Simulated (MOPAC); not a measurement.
MOPAC input (AM1):

```
AM1 FORCE THERMO(298,298) PRECISE LET GEO-OK AUX(PRECISION=9) THREADS=1
ClNa

Na    0.00000000 1    0.00000000 1   -1.42008495 1
Cl    0.00000000 1    0.00000000 1    0.91368121 1
```

Output:

```
 *******************************************************************************
 **                                                                           **
 **                              MOPAC v23.2.5                                **
 **                                                                           **
 *******************************************************************************
 ** MOPAC's Digital Object Identifier: https://doi.org/10.5281/zenodo.6511958 **
 **                                                                           **
 ** Please cite the open-source release paper for use of this MOPAC version:  **
 ** J. E. Moussa and J. J. P. Stewart (2026)                                  **
 ** MOPAC: An open-source semiempirical molecular orbital program             **
 ** J. Open Source Softw., 11(119), 8025, https://doi.org/10.21105/joss.08025 **
 *******************************************************************************

                              AM1 CALCULATION RESULTS

 *******************************************************************************
 *  AM1        - The AM1 Hamiltonian to be used
 *  GEO-OK     - OVERRIDE INTERATOMIC DISTANCE AND OTHER SAFETY CHECKS
 *  LET        - OVERRIDE SOME SAFETY CHECKS
 *  PRECISE    - TIGHTER CRITERIA TO BE USED
 *  FORCE      - FORCE CALCULATION SPECIFIED
 *  AUX        - OUTPUT AUXILIARY INFORMATION
 *  THERMO     - THERMODYNAMIC QUANTITIES TO BE CALCULATED
 *******************************************************************************
AM1 FORCE THERMO(298,298) PRECISE LET GEO-OK AUX(PRECISION=9) THREADS=1
 ClNa

   ATOM   CHEMICAL          X               Y               Z
  NUMBER   SYMBOL      (ANGSTROMS)     (ANGSTROMS)     (ANGSTROMS)

     1      Na          0.00000000  *   0.00000000  *  -1.42008495  *
     2      Cl          0.00000000  *   0.00000000  *   0.91368121  *

          CARTESIAN COORDINATES

    NO.       ATOM           X           Y           Z

     1        Na          0.0000      0.0000     -1.4201
     2        Cl          0.0000      0.0000      0.9137

 Na: (AM1): J. J. P. STEWART, J. MOL. MOD., 10, 155-164 (2004)
 Cl: (AM1): M.J.S. DEWAR AND E. G. ZOEBISCH, THEOCHEM, 180, 1 (1988).

           Empirical Formula: Na Cl  =     2 atoms

      MOLECULAR POINT GROUP   :   C*v

      RHF CALCULATION, NO. OF DOUBLY OCCUPIED LEVELS = 4

          HEAT OF FORMATION =     -40.410553 KCALS/MOLE

          CARTESIAN COORDINATE DERIVATIVES

   NUMBER  ATOM         X            Y            Z

     1      Na     -0.017591     0.000000     0.000000
     2      Cl      0.017591     0.000000     0.000000

 DIPOLE           X         Y         Z       TOTAL
 POINT-CHG.    -5.477     0.000     0.000     5.477
 HYBRID        -1.881     0.000     0.000     1.881
 SUM           -7.358     0.000     0.000     7.358

          GRADIENT NORM =   0.02488

          MOLECULAR WEIGHT =   58.44

          ROTATIONAL CONSTANTS IN CM(-1)

          A =    0.00000000   B =    0.22193459   C =    0.22193459

           PRINCIPAL MOMENTS OF INERTIA IN UNITS OF 10**(-40)*GRAM-CM**2

          A =        0.0000   B =      126.1306   C =      126.1306

          ORIENTATION OF MOLECULE IN FORCE CALCULATION

    NO.       ATOM         X         Y         Z

     1         Na      -1.4157    0.0000    0.0000
     2         Cl       0.9180    0.0000   -0.0000

    FIRST DERIVATIVES WILL BE USED IN THE CALCULATION OF SECOND DERIVATIVES

    FOR POINT-GROUP C*v  THERE ARE  84 UNIQUE SYMMETRY FUNCTIONS.

(To convert to Hartree/Bohr^2, multiply by (10^(-21) x N x a0^2)/(4.184 x 627.51) =  0.0642)

           FORCE MATRIX IN MILLIDYNES/ANGSTROM

                 Na  1      Cl  2
 ------------------------------
    Na    1   1.456014
    Cl    2   1.456014   1.456015

          HEAT OF FORMATION =     -40.410553 KCALS/MOLE

          ZERO POINT ENERGY       0.602 KCAL/MOL

           NORMAL COORDINATE ANALYSIS (Total motion = 1 Angstrom)

   Root No.       1

                 1 Sig

                 420.9

           1    0.6066
           2    0.0000
           3   -0.0000
           4   -0.3934
           5   -0.0000
           6    0.0000

           MASS-WEIGHTED COORDINATE ANALYSIS (NORMAL COORDINATES)

   Root No.       1

                 1 Sig

                 420.9

           1    0.7789
           2   -0.0000
           3   -0.0000
           4   -0.6272
           5    0.0000
           6    0.0000

          DESCRIPTION OF VIBRATIONS

 VIBRATION          1    1Sig        ATOM PAIR     ENERGY CONTRIBUTION    RADIAL
 FREQUENCY           420.95         Na1 -- Cl2        +100.0% (100.0%)    100.0%
 TRANSITION DIPOLE   4.8606
 TRAVEL (Ang.)       0.1072
 REDUCED MASS       13.9462
 EFFECTIVE MASS     27.5716
 FORCE CONSTANT      1.4560

      SYMMETRY NUMBER FOR POINT-GROUP C*v =  1

          SYSTEM IS A GROUND STATE

 ClNa

          MOLECULE IS LINEAR

          THERE ARE  1 GENUINE VIBRATIONS IN THIS SYSTEM
          THIS THERMODYNAMICS CALCULATION IS LIMITED TO
          MOLECULES WHICH HAVE NO INTERNAL ROTATIONS

                    CALCULATED THERMODYNAMIC PROPERTIES
                                          *
   TEMP. (K)   PARTITION FUNCTION   H.O.F.    ENTHALPY  HEAT CAPACITY ENTROPY
                                   KCAL/MOL   CAL/MOLE    CAL/K/MOL  CAL/K/MOL

 298.00  VIB.     0.1151D+01                   181.4689     1.4242     0.8880
         ROT.     0.9332D+03                   592.1869     1.9872    15.5770
         INT.     0.1074D+04                   773.6557     3.4114    16.4651
         TRA.     0.4319D+27                  1480.4672     4.9680    38.1147
         TOT.                      -40.411    2254.1229     8.3795    54.5798

   *: NOTE: HEATS OF FORMATION ARE RELATIVE TO THE
            ELEMENTS IN THEIR STANDARD STATE AT 298K
              (=  Standard Enthalpy of Formation).

            Hvib:  Zero-point energy is not included.
                   frequencies of less than zero cm-1 are not included.
            Hrot = (3/2)RT
            Htra = (3/2)RT + pV = (5/2)RT

            Heat capacity is Cp, not Cv

          For more information, see: HTTP://OpenMOPAC.net/Manual/thermochemistry.html

           FORCE CONSTANT IN CARTESIAN COORDINATES (Millidynes/A)

    ATOM   CHEMICAL       X               Y               Z
   NUMBER   SYMBOL  FORCE CONSTANT  FORCE CONSTANT  FORCE CONSTANT

      1      Na        1.456014        0.000369        0.000369
      2      Cl        1.456014        0.000369        0.000369

 **********************
 *                    *
 * JOB ENDED NORMALLY *
 *                    *
 **********************

 == MOPAC DONE ==
```
